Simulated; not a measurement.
# Al₂O (quintet): correlated methods under varied settings, part 2 of 2

Gaussian basis; the settings change from run to run. The steps go on from the part before.

## Step 7: CCSD on UHF/6-31G*

in.yaml

```yaml
crystal:
  periodic: [false, false, false]
  atoms:
    - {symbol: Al, position_ang: [0.000000, 0.000000, 1.699100]}
    - {symbol: O, position_ang: [0.000000, 0.000000, 0.000000]}
    - {symbol: Al, position_ang: [0.000000, 0.000000, -1.699100]}
basis:
  gaussian: {orbitals: "6-31G*"}
magnetization: {spin_polarized: true, initial_magnetization: 4}
correlation: {method: ccsd, electrons: valence, diis_vectors: 1}
accuracy: high
```

Command:

```console
$ dft run in.yaml --threads 1 --pin off --events-out ev --progress --plain --max-ram 2393MiB
```

Log:

```text
Functional definition: HF
  name "HF"
  cite "Fock, Z. Phys. 61, 126 (1930) doi:10.1007/BF01340294"
  parent pbe
  exchange = exact_x
  correlation = 0
921 factors; integrals over basis functions are off by at most 2.9e-9 eV
mean field evaluation 1: about -15194.0886 eV, gradient 2.8e1 eV
mean field evaluation 2: about -15194.1536 eV, gradient 2.8e1 eV
mean field evaluation 4: about -15197.8044 eV, gradient 3.1e0 eV
mean field evaluation 8: about -15197.9908 eV, gradient 1.3e-1 eV
mean field evaluation 16: about -15197.9911 eV, gradient 4.8e-4 eV
mean field evaluation 32: about -15196.1164 eV, gradient 2.0e1 eV
mean field evaluation 64: about -15199.4403 eV, gradient 2.6e0 eV
mean field evaluation 96: about -15193.3233 eV, gradient 2.5e1 eV
mean field evaluation 128: about -15199.2167 eV, gradient 2.1e-5 eV
mean field evaluation 160: about -15196.7205 eV, gradient 2.0e-8 eV
mean field evaluation 192: about -15200.0685 eV, gradient 1.6e-1 eV
mean field evaluation 224: about -15196.5164 eV, gradient 1.7e0 eV
mean field evaluation 256: about -15200.0232 eV, gradient 2.5e-1 eV
mean field evaluation 288: about -15200.0362 eV, gradient 1.4e0 eV
mean field evaluation 320: about -15195.9057 eV, gradient 2.7e1 eV
mean field evaluation 352: about -15195.8905 eV, gradient 7.0e-1 eV
mean field evaluation 384: about -15198.6082 eV, gradient 1.7e-1 eV
mean field evaluation 416: about -15200.0516 eV, gradient 6.6e-1 eV
mean field evaluation 448: about -15196.7205 eV, gradient 2.2e-2 eV
mean field evaluation 480: about -15199.3116 eV, gradient 4.7e0 eV
mean field evaluation 512: about -15196.7112 eV, gradient 1.7e-1 eV
mean field evaluation 544: about -15194.9884 eV, gradient 1.1e-1 eV
mean field evaluation 576: about -15194.9836 eV, gradient 6.8e-3 eV
mean field evaluation 608: about -15196.9786 eV, gradient 2.6e-1 eV
mean field evaluation 640: about -15196.0935 eV, gradient 4.5e0 eV
mean field evaluation 672: about -15199.7207 eV, gradient 3.6e0 eV
mean field evaluation 704: about -15196.7205 eV, gradient 1.5e-2 eV
mean field evaluation 736: about -15199.2167 eV, gradient 2.3e-4 eV
mean field evaluation 768: about -15195.9006 eV, gradient 4.5e-2 eV
mean field evaluation 800: about -15198.6088 eV, gradient 6.1e-4 eV
mean field evaluation 832: about -15195.4472 eV, gradient 1.8e0 eV
mean field evaluation 864: about -15195.0455 eV, gradient 4.0e-3 eV
mean field evaluation 896: about -15194.9836 eV, gradient 3.5e-2 eV
mean field evaluation 928: about -15195.0718 eV, gradient 1.4e-3 eV
mean field evaluation 960: about -15194.2935 eV, gradient 2.3e-1 eV
mean field evaluation 992: about -15192.3119 eV, gradient 2.3e1 eV
mean field evaluation 1024: about -15198.6059 eV, gradient 4.3e-1 eV
mean field evaluation 1056: about -15196.3364 eV, gradient 1.7e-1 eV
mean field evaluation 1088: about -15195.8977 eV, gradient 1.0e-1 eV
mean field evaluation 1120: about -15195.4907 eV, gradient 5.8e-2 eV
mean field evaluation 1152: about -15195.1107 eV, gradient 1.4e-3 eV
mean field evaluation 1184: about -15195.0352 eV, gradient 3.8e-1 eV
mean field evaluation 1216: about -15194.8388 eV, gradient 1.8e-2 eV
mean field evaluation 1248: about -15199.9946 eV, gradient 2.5e-4 eV
mean field evaluation 1280: about -15199.2166 eV, gradient 6.4e-2 eV
mean field evaluation 1312: about -15198.6088 eV, gradient 3.2e-4 eV
mean field evaluation 1344: about -15196.9983 eV, gradient 3.6e-2 eV
mean field evaluation 1376: about -15196.7579 eV, gradient 3.4e0 eV
mean field evaluation 1408: about -15196.7205 eV, gradient 8.4e-4 eV
mean field evaluation 1440: about -15196.3253 eV, gradient 2.4e-3 eV
mean field evaluation 1472: about -15194.7521 eV, gradient 1.4e1 eV
mean field evaluation 1504: about -15196.7205 eV, gradient 1.1e-3 eV
mean field evaluation 1536: about -15195.0455 eV, gradient 4.1e-3 eV
mean field evaluation 1568: about -15194.5217 eV, gradient 6.5e0 eV
mean field evaluation 1600: about -15199.9943 eV, gradient 8.1e-2 eV
mean field evaluation 1632: about -15198.6088 eV, gradient 9.9e-3 eV
mean field evaluation 1664: about -15197.6518 eV, gradient 3.8e0 eV
mean field evaluation 1696: about -15195.0718 eV, gradient 1.3e-3 eV
mean field evaluation 1728: about -15195.0451 eV, gradient 1.6e-1 eV
mean field evaluation 1760: about -15196.9983 eV, gradient 1.8e-3 eV
mean field evaluation 1792: about -15194.1193 eV, gradient 1.5e0 eV
mean field evaluation 1824: about -15194.2139 eV, gradient 1.7e0 eV
mean field evaluation 1856: about -15196.3253 eV, gradient 2.0e-2 eV
mean field evaluation 1888: about -15198.6088 eV, gradient 1.4e-4 eV
mean field -15200.07150783 eV, -558.5923249344 hartree, gradient 4.0e-8 eV, S^2 6.003294; 22 other end points of the search recorded, 0 dependent functions left out
determinant -15200.07150783 eV, -558.5923249344 hartree, with singles and doubles -15206.42952361 eV, -558.8259777046 hartree
determinant -15199.99456058 eV, -558.5894971750 hartree, with singles and doubles -15206.26310853 eV, -558.8198620631 hartree
determinant -15199.21668575 eV, -558.5609108023 hartree, with singles and doubles -15206.35540123 eV, -558.8232537574 hartree
determinant -15198.60883669 eV, -558.5385727611 hartree, with singles and doubles -15205.83989890 eV, -558.8043093959 hartree
determinant -15197.99109426 eV, -558.5158711458 hartree, with singles and doubles -15205.18394422 eV, -558.7802035062 hartree
determinant -15196.99833608 eV, -558.4793879555 hartree, with singles and doubles -15203.96589470 eV, -558.7354410120 hartree
determinant -15196.72048479 eV, -558.4691771091 hartree, with singles and doubles -15202.93703526 eV, -558.6976311250 hartree
determinant -15196.32533760 eV, -558.4546557176 hartree, with singles and doubles -15202.53624162 eV, -558.6829022304 hartree
determinant -15200.07150783 eV, -558.5923249344 hartree, with singles and doubles -15206.44482614 eV, -558.8265400620 hartree
determinant -15199.99456058 eV, -558.5894971750 hartree, with singles and doubles -15206.26360177 eV, -558.8198801896 hartree
determinant -15199.21668575 eV, -558.5609108023 hartree, with singles and doubles -15206.35540765 eV, -558.8232539933 hartree
11 core orbitals not correlated: weight in the atoms' cores, before any rotation towards them, 1.000 or more for the frozen orbitals, at most 0.000 for the correlated occupied ones
reference -15200.07150783 eV, -558.5923249344 hartree; 8, 4 occupied and 34, 38 virtual orbitals, 921 factors
second order -6.17935301 eV of doubles, -0.00000000 eV of singles
cycle   1  -6.37331617 eV  change    2.1e-6 eV  update   3.6e-6
cycle   2  -6.37331705 eV  change   -8.8e-7 eV  update   2.0e-6
cycle   3  -6.37331630 eV  change    7.4e-7 eV  update   1.2e-6
cycle   4  -6.37331671 eV  change   -4.1e-7 eV  update   5.2e-7
cycle   5  -6.37331645 eV  change    2.6e-7 eV  update   3.7e-7
cycle   6  -6.37331656 eV  change   -1.1e-7 eV  update   2.3e-7
cycle   7  -6.37331642 eV  change    1.4e-7 eV  update   1.8e-7
cycle   8  -6.37331654 eV  change   -1.2e-7 eV  update   1.2e-7
cycle   9  -6.37331648 eV  change    5.8e-8 eV  update   1.1e-7
cycle  10  -6.37331625 eV  change    2.3e-7 eV  update   1.2e-7
cycle  11  -6.37331628 eV  change   -3.2e-8 eV  update   9.1e-8
cycle  12  -6.37331626 eV  change    2.1e-8 eV  update   7.7e-8
cycle  13  -6.37331632 eV  change   -6.4e-8 eV  update   5.9e-8
cycle  14  -6.37331632 eV  change    8.1e-9 eV  update   4.2e-8
cycle  15  -6.37331636 eV  change   -3.9e-8 eV  update   3.0e-8
cycle  16  -6.37331635 eV  change    9.7e-9 eV  update   2.6e-8
cycle  17  -6.37331636 eV  change   -1.6e-8 eV  update   2.2e-8
cycle  18  -6.37331636 eV  change    2.9e-9 eV  update   2.0e-8
cycle  19  -6.37331638 eV  change   -1.8e-8 eV  update   1.7e-8
cycle  20  -6.37331637 eV  change    6.3e-9 eV  update   1.5e-8
cycle  21  -6.37331638 eV  change   -1.1e-8 eV  update   1.3e-8
cycle  22  -6.37331638 eV  change    3.9e-9 eV  update   1.2e-8
cycle  23  -6.37331638 eV  change   -7.4e-9 eV  update   1.0e-8
cycle  24  -6.37331638 eV  change    2.9e-9 eV  update   9.2e-9
cycle  25  -6.37331639 eV  change   -8.1e-9 eV  update   7.7e-9
cycle  26  -6.37331639 eV  change    3.4e-9 eV  update   6.8e-9
cycle  27  -6.37331639 eV  change   -4.3e-9 eV  update   5.9e-9
cycle  28  -6.37331639 eV  change    1.5e-9 eV  update   5.4e-9
cycle  29  -6.37331639 eV  change   -4.4e-9 eV  update   4.8e-9
cycle  30  -6.37331639 eV  change    1.9e-9 eV  update   4.2e-9
cycle  31  -6.37331640 eV  change   -3.3e-9 eV  update   3.5e-9
cycle  32  -6.37331639 eV  change    1.2e-9 eV  update   3.2e-9
cycle  33  -6.37331640 eV  change   -2.0e-9 eV  update   2.8e-9
cycle  34  -6.37331640 eV  change   7.8e-10 eV  update   2.6e-9
cycle  35  -6.37331640 eV  change   -2.3e-9 eV  update   2.2e-9
cycle  36  -6.37331640 eV  change   9.7e-10 eV  update   1.9e-9
cycle  37  -6.37331640 eV  change   -1.2e-9 eV  update   1.7e-9
cycle  38  -6.37331640 eV  change   4.4e-10 eV  update   1.5e-9
cycle  39  -6.37331640 eV  change   -1.1e-9 eV  update   1.3e-9
cycle  40  -6.37331640 eV  change   5.0e-10 eV  update   1.2e-9
cycle  41  -6.37331640 eV  change  -9.6e-10 eV  update   1.0e-9
cycle  42  -6.37331640 eV  change   3.8e-10 eV  update  9.1e-10
cycle  43  -6.37331640 eV  change  -5.4e-10 eV  update  8.2e-10
cycle  44  -6.37331640 eV  change   2.1e-10 eV  update  7.5e-10
Total energy: -15206.44482423 eV, -558.8265399920 hartree
```

It took 36 s on 1 thread of Arm Neoverse V1, shared host.

From the report: ⟨S²⟩ of the determinant 6.003 (pure quintet: 6.00); correlation -6.3733 eV; T1 0.042; largest double amplitude 0.12.

## Step 8: The runs in one table

 † marks a result that the program doubts.

```tsv
level	correlated	functions	energy (eV)	time
CASSCF(6,6)/cc-pVDZ †		50	-15201.4508	4.8 s
MP2 on ROHF/STO-3G	outside noble gas	23	-15010.2441	2.1 s
CCSD/cc-pVDZ (on B3LYP orbitals)	outside noble gas	50	-15207.3340	23 s
CCSD(T) on UHF/def2-mTZVP	valence	68	-15209.0773	65 s
NEVPT2(8,7)/cc-pVDZ †	valence	50	-15207.0501	48 s
CCSD on UHF/6-31G*	valence	53	-15206.4448	36 s
```

## Step 9: What came out

This closing draws on all 2 parts.

| quantity | value |
| --- | --- |
| runs | 6 |
| quickest | MP2 on ROHF/STO-3G, 2.1 s |
| slowest | CCSD(T) on UHF/def2-mTZVP, 65 s |

What this shows: Total energies in different bases, with other cores or another treatment of relativity can't be set against each other. CCSD(T) on UHF/def2-mTZVP took 31 times as long as MP2 on ROHF/STO-3G; the jobs differ in more than the method.
